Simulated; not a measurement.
Si$_{2}$W (MoSi2 or CaC2 type, space group No. 139), the unnamed program at the r²SCAN level (PAW), all energies at zero smearing, with the estimated change up to a 700 eV cutoff added, with one set of potentials and settings (totals compare only within such a set). Cell of 3 atoms (1 W, 2 Si): -11676.374 eV.

```tsv
element	reference phase	E (eV/atom)
W	Im-3m, 1 atoms in the cell	-10397.2967
Si	Fd-3m, 2 atoms in the cell	-639.0667
```

Formation energy per atom, worked out: (-11676.374 − 1×(-10397.2967) − 2×(-639.0667))/3 = -0.314 eV/atom (-30 kJ per mol of atoms), at 0 K, without zero-point energy or fitted corrections.

Measured, for comparison: ΔH_f (eV/atom) -0.28 [room temperature; 298 K; as given in Amanda Wang, Ryan Kingsbury, Matthew McDermott et al., Scientific Reports (2021), doi:10.1038/s41598-021-94550-5] against -0.31. The calculation is for a static lattice.

Space group I4/mmm (MoSi2 or CaC2 type). The cell was relaxed with r²SCAN under the symmetry of its start. No spin polarisation was allowed. The references are the lowest solids computed at this level, not always the standard phases. Spin–orbit coupling is left out wherever it is not named.

Potentials: the later of the program's two PAW sets.
